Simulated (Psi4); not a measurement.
# PH3 (SMILES P): HF/aug-cc-pVTZ

What is the vertical singlet–triplet gap of PH3 at HF/aug-cc-pVTZ? 

The results are computed with Psi4 1.11.

**Measured values to compare with.**

From NIST CCCBDB, for the gas: dipole moment 0.58 D.

The runs below are set against these values where they give the same quantity.

### Step 1. Starting point

PH3: 4 atoms, total charge 0, spin state singlet. As SMILES, `P`. The coordinates come from a PBE0-D4/def2-TZVP relaxation.

Bond lengths: P1–H2 1.420 Å, P1–H3 1.420 Å, P1–H4 1.420 Å. Angles: H2–P1–H3 93.1°, H2–P1–H4 93.1°, H3–P1–H4 93.1°.

### Step 2. Energy and gradient at HF/aug-cc-pVTZ

The input, job.inp:

```
memory 1600 MB

molecule geom {
  0 1
  P      0.65384524    -0.61699558    -0.62890085
  H      1.19222821    -0.06425069     1.94074873
  H     -1.90011962    -1.25288842    -0.10809233
  H      0.05423514     1.93413469    -1.20356657
  units bohr
  symmetry c1
}

set reference rhf
set puream true
set e_convergence 1e-09
set d_convergence 1e-08
set scf_type pk

energy_value, wavefunction = gradient("hf/aug-cc-pVTZ", return_wfn=True)
oeprop(wavefunction, "LOWDIN_CHARGES", "MULLIKEN_CHARGES", "WIBERG_LOWDIN_INDICES")
```

Run with:

```sh
$ psi4 -n 1 job.inp job.out
```

job.out:

```text
[...]
  Running in c1 symmetry.
[...]
  Nuclear repulsion =   17.542621848700300
[...]
  Multiplicity = 1
[...]
  Nalpha       = 9
  Nbeta        = 9
[...]
    Number of basis functions: 119
[...]
   @RHF iter   1:  -342.45260906523561   -3.55621e-01   1.64898e-03 DIIS/ADIIS
[...]
   @RHF iter   9:  -342.48759184715374   -1.14824e-11   3.50780e-09 DIIS
[...]
    Orbital Energies [Eh]
    ---------------------
    Doubly Occupied:
       1A    -79.946652     2A     -7.489283     3A     -5.382675
       4A     -5.382675     5A     -5.381771     6A     -0.854938
       7A     -0.519967     8A     -0.519925     9A     -0.389232
[...]
  @RHF Final Energy:  -342.48759184715374
   => Energetics <=
    Nuclear Repulsion Energy =             17.5426218487002998
    One-Electron Energy =                -508.3261874990160436
    Two-Electron Energy =                 148.2959738031619565
    Total Energy =                       -342.4875918471537943
[...]
 Multipole Moments:
 ------------------------------------------------------------------------------------
     Multipole            Electronic (a.u.)      Nuclear  (a.u.)        Total (a.u.)
 ------------------------------------------------------------------------------------
 L = 1.  Multiply by 2.5417464519 to convert [e a0] to [Debye]
 Dipole X            :          1.0620321           -1.2197313           -0.1576992
 Dipole Y            :         -1.0022132            1.1510724            0.1488592
 Dipole Z            :         -1.0217486            1.1733711            0.1516226
 Magnitude           :                                                    0.2646082
[...]
  -Total Gradient:
     Atom            X                  Y                   Z
    ------   -----------------  -----------------  -----------------
       1        0.009440795566    -0.008897297692    -0.009107073832
       2       -0.002054796932     0.002757960712     0.004390887660
       3       -0.004460767981     0.001824378379     0.002792938163
       4       -0.002925230653     0.004314958601     0.001923248008
[...]
  Mulliken Charges: (a.u.)
   Center  Symbol    Alpha    Beta     Spin     Total
       1     P     7.62296  7.62296  0.00000 -0.24593
       2     H     0.45902  0.45902  0.00000  0.08196
       3     H     0.45901  0.45901  0.00000  0.08197
       4     H     0.45900  0.45900  0.00000  0.08200
   Total alpha =  9.00000, Total beta =  9.00000, Total charge = -0.00000
  Lowdin Charges: (a.u.)
   Center  Symbol    Alpha    Beta     Spin     Total
       1     P     6.84216  6.84216  0.00000  1.31568
       2     H     0.71927  0.71927  0.00000 -0.43854
[...]
```

Run time: 16 s. Hardware: 1 thread of AMD EPYC 7B13 (Zen 3), shared host; peak memory 0.76 GiB.

### Step 3. The triplet, same level

The input, h3p.json:

```json
{
 "schema_name": "qcschema_input",
 "schema_version": 1,
 "molecule": {
  "schema_name": "qcschema_molecule",
  "schema_version": 2,
  "symbols": ["P", "H", "H", "H"],
  "geometry": [0.65384524, -0.61699558, -0.62890085, 1.19222821, -0.06425069, 1.94074873, -1.90011962, -1.25288842, -0.10809233, 0.05423514, 1.93413469, -1.20356657],
  "molecular_charge": 0,
  "molecular_multiplicity": 3,
  "fix_symmetry": "c1",
  "fix_com": true,
  "fix_orientation": true
 },
 "driver": "gradient",
 "model": {
  "method": "hf",
  "basis": "aug-cc-pVTZ"
 },
 "keywords": {
  "reference": "uhf",
  "puream": true,
  "e_convergence": 1e-09,
  "d_convergence": 1e-08,
  "scf_type": "pk",
  "maxiter": 100
 }
}
```

Run with:

```sh
$ psi4 --qcschema h3p.json -n 1 --memory 1600MB
```

stdout:

```text
[...]
  Running in c1 symmetry.
[...]
  Nuclear repulsion =   17.542621848700300
[...]
  Multiplicity = 3
[...]
  Nalpha       = 10
  Nbeta        = 8
[...]
    Number of basis functions: 119
[...]
   @UHF iter   1:  -342.22151279561950   -1.24525e-01   1.62054e-03 DIIS/ADIIS
[...]
   @UHF iter  17:  -342.26517019665550    1.27329e-11   2.75054e-09 DIIS
[...]
   @S^2 Observed:                2.005808844E+00
[...]
    Orbital Energies [Eh]
    ---------------------
    Alpha Occupied:
       1A    -80.115539     2A     -7.659406     3A     -5.560026
       4A     -5.547167     5A     -5.547167     6A     -1.011389
       7A     -0.635125     8A     -0.635080     9A     -0.599194
      10A     -0.126630
    Alpha Virtual:
      11A      0.026629    12A      0.026632    13A      0.030090
      14A      0.030097    15A      0.034839    16A      0.087202
      17A      0.103937    18A      0.103942    19A      0.126132
      20A      0.134756    21A      0.134757    22A      0.231870
      23A      0.231875    24A      0.244887    25A      0.264547
[...]
  @UHF Final Energy:  -342.26517019665550
   => Energetics <=
    Nuclear Repulsion Energy =             17.5426218487002998
    One-Electron Energy =                -505.6610540657989645
    Two-Electron Energy =                 145.8532620204431396
    Total Energy =                       -342.2651701966555038
  UHF NO Occupations:
  HONO-2 :    8  A 1.9978997
  HONO-1 :    9  A 1.0000000
[...]
 Multipole Moments:
 ------------------------------------------------------------------------------------
     Multipole            Electronic (a.u.)      Nuclear  (a.u.)        Total (a.u.)
 ------------------------------------------------------------------------------------
 L = 1.  Multiply by 2.5417464519 to convert [e a0] to [Debye]
 Dipole X            :         -8.8759219            9.1540223            0.2781004
 Dipole Y            :          8.3755139           -8.6379381           -0.2624242
 Dipole Z            :          8.5368629           -8.8044229           -0.2675600
 Magnitude           :                                                    0.4666848
[...]
  -Total Gradient:
     Atom            X                  Y                   Z
    ------   -----------------  -----------------  -----------------
       1        0.046721501649    -0.044081376112    -0.044963253456
       2       -0.025949949845     0.016681033138     0.002260125406
       3       -0.003203824535     0.025417717137     0.017328927052
       4       -0.017567727270     0.001982625835     0.025374200996
[...]
```

The result, in JSON:

```text
{
 "driver": "gradient",
 "model": {
  "method": "hf",
  "basis": "aug-cc-pVTZ"
 },
 "success": true,
 "return_result": [0.04672150164931371, -0.044081376111624604, -0.04496325345616298, -0.025949949845492606, 0.016681033138037205, 0.0022601254058243203, -0.0032038245350026195, 0.0254177171368193, 0.017328927052076643, -0.017567727270383193, 0.001982625835477092, 0.025374200995843005],
 "properties": {
  "calcinfo_nbasis": 119,
  "calcinfo_nmo": 119,
  "calcinfo_nalpha": 10,
  "calcinfo_nbeta": 8,
  "calcinfo_natom": 4,
  "nuclear_repulsion_energy": 17.5426218487003,
  "return_energy": -342.2651701966555,
  "return_gradient": [0.04672150164931371, -0.044081376111624604, -0.04496325345616298, -0.025949949845492606, 0.016681033138037205, 0.0022601254058243203, -0.0032038245350026195, 0.0254177171368193, 0.017328927052076643, -0.017567727270383193, 0.001982625835477092, 0.025374200995843005],
  "scf_one_electron_energy": -505.66105406579896,
  "scf_two_electron_energy": 145.85326202044314,
  "scf_dipole_moment": [0.2781004266673879, -0.2624242009985611, -0.26755999565321353],
  "scf_total_energy": -342.2651701966555,
  "scf_total_gradient": [0.04672150164931371, -0.044081376111624604, -0.04496325345616298, -0.025949949845492606, 0.016681033138037205, 0.0022601254058243203, -0.0032038245350026195, 0.0254177171368193, 0.017328927052076643, -0.017567727270383193, 0.001982625835477092, 0.025374200995843005],
  "scf_iterations": 17
 }
}
```

It took 17 s on 1 thread of AMD EPYC 7B13 (Zen 3), shared host; peak memory 0.76 GiB.

### Step 4. What came out

Level: HF/aug-cc-pVTZ.

| quantity | value |
| --- | --- |
| singlet: total energy | -342.48759 Eh |
| singlet: dipole moment | 0.67 D |
| singlet: HOMO energy | -10.59 eV |
| singlet: LUMO energy | 0.80 eV |
| singlet: HOMO–LUMO gap | 11.39 eV |
| singlet: largest force on an atom | 0.815 eV/Å |
| triplet: total energy | -342.26517 Eh |
| triplet: dipole moment | 1.19 D |
| triplet: HOMO energy (highest over α and β) | -3.45 eV |
| triplet: ⟨S²⟩ | 2.006 |
| triplet: largest force on an atom | 4.032 eV/Å |
| vertical energy of the triplet above the singlet | 6.052 eV |

**Reading.** At this shape the triplet lies 6.05 eV (584 kJ/mol) above the singlet. The largest force (singlet) is 0.82 eV/Å: the shape isn't a stationary point for this species at this level. At HF/aug-cc-pVTZ: Experiment gives 0.58 D for the dipole moment (NIST CCCBDB), so the computed value is 0.09 D (16 %) too high.
